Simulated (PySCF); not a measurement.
# CF (SMILES [C]F) at UM06-L/cc-pVTZ

What is the vertical ionisation energy of CF at UM06-L/cc-pVTZ? 

The calculation is run with PySCF 2.14.0.

4 further runs of the same task are left out: 4 set aside as unsound or not needed. Runs told in other sessions of the task aren't counted.

### 1 The structure to begin with

The species is CF (2 atoms), meant as a doublet with charge 0. As SMILES, `[C]F`. Geometry: relaxed at GFN2-xTB.

Bond lengths: C1–F2 1.274 Å.

### 2 The energy at UM06-L/cc-pVTZ

calc.py

```python
from pyscf import gto, dft

mol = gto.Mole()
mol.atom = '''
C      0.000000     0.000000     0.000000
F      0.000000     0.000000     2.408267
'''
mol.unit = 'bohr'
mol.basis = 'cc-pvtz'
mol.max_memory = 1860
mol.verbose = 4
mol.spin = 1
mol.charge = 0
mol.build()

mf = dft.UKS(mol, xc='m06-l')
mf.conv_tol = 1e-10
mf.grids.level = 5
mf.kernel()
if not mf.converged:
    mf = mf.newton().run(mf.mo_coeff, mf.mo_occ)

etot = mf.e_tot
print('Final energy', etot)
```

On the command line:

```
$ OMP_NUM_THREADS=1 python calc.py
```

The program printed:

```text
PySCF version 2.14.0

[INPUT] num. atoms = 2
[INPUT] num. electrons = 15
[INPUT] charge = 0
[INPUT] spin (= nelec alpha-beta = 2S) = 1
[INPUT] symmetry False subgroup None
[INPUT] Mole.unit = bohr
[INPUT] Symbol           X                Y                Z      unit          X                Y                Z       unit  Magmom
[INPUT]  1 C      0.000000000000   0.000000000000   0.000000000000 AA    0.000000000000   0.000000000000   0.000000000000 Bohr   0.0
[INPUT]  2 F      0.000000000000   0.000000000000   1.274400014211 AA    0.000000000000   0.000000000000   2.408267000000 Bohr   0.0

nuclear repulsion = 22.4227629245428
number of shells = 18
number of NR pGTOs = 84
number of NR cGTOs = 60
basis = cc-pvtz
ecp = {}

******** <class 'pyscf.dft.uks.UKS'> ********
method = UKS
initial guess = minao
damping factor = 0
level_shift factor = 0
DIIS = <class 'pyscf.scf.diis.CDIIS'>
diis_start_cycle = 1
diis_space = 8
diis_damp = 0
SCF conv_tol = 1e-10
SCF conv_tol_grad = None
SCF max_cycles = 50
direct_scf = True
direct_scf_tol = 1e-13
number electrons alpha = 8  beta = 7
XC library pyscf.dft.libxc version 7.0.0
    S. Lehtola, C. Steigemann, M. J.T. Oliveira, and M. A.L. Marques.,  SoftwareX 7, 1–5 (2018)
XC functionals = m06-l
    Y. Zhao and D. G. Truhlar.,  Theor. Chem. Acc. 120, 215 (2008)
radial grids:
    Treutler-Ahlrichs [JCP 102, 346 (1995); DOI:10.1063/1.469408] (M4) radial grids
[... 11 lines left out ...]
[... the frontier-level lines of each cycle are left out ...]
[... 3 lines left out ...]
[... 66 lines left out ...]
converged SCF energy = -137.80315368341  <S^2> = 0.7546065  2S+1 = 2.0046012
Final energy -137.8031536834098
```

It took 17 s on 1 thread of Arm Neoverse V1, shared host; peak memory 0.32 GiB.

### 3 The singlet cation

job.py

```python
from pyscf import gto, dft

mol = gto.Mole()
mol.atom = '''
C      0.000000     0.000000     0.000000
F      0.000000     0.000000     2.408267
'''
mol.basis = 'cc-pvtz'
mol.charge = 1
mol.verbose = 3
mol.max_memory = 1860
mol.unit = 'bohr'
mol.build()

mf = dft.RKS(mol)
mf.xc = 'm06-l'
mf.grids.level = 5
mf.conv_tol = 1e-10
mf.kernel()
if not mf.converged:
    mf = mf.newton().run(mf.mo_coeff, mf.mo_occ)

etot = mf.e_tot
print('E = %.10f Eh' % etot)
```

On the command line:

```
$ OMP_NUM_THREADS=1 python job.py
```

The program printed:

```text
converged SCF energy = -137.452732976423
E = -137.4527329764 Eh
```

Run time: 6.3 s. Hardware: 1 thread of Arm Neoverse V1, shared host; peak memory 0.31 GiB.

### 4 Results

At UM06-L/cc-pVTZ:

| quantity | value |
| --- | --- |
| doublet CF: total energy | -137.80315 Eh |
| doublet CF: dipole moment | 0.85 D |
| doublet CF: HOMO energy (highest over α and β) | -4.68 eV |
| doublet CF: LUMO energy (lowest over α and β) | -3.57 eV |
| doublet CF: ⟨S²⟩ | 0.755 |
| singlet cation: total energy | -137.45273 Eh |
| singlet cation: HOMO energy | -20.88 eV |
| singlet cation: LUMO energy | -14.37 eV |
| singlet cation: HOMO–LUMO gap | 6.50 eV |
| vertical ionisation energy (to the singlet cation) | 9.535 eV |

The vertical ionisation energy comes to 9.54 eV (220 kcal/mol).
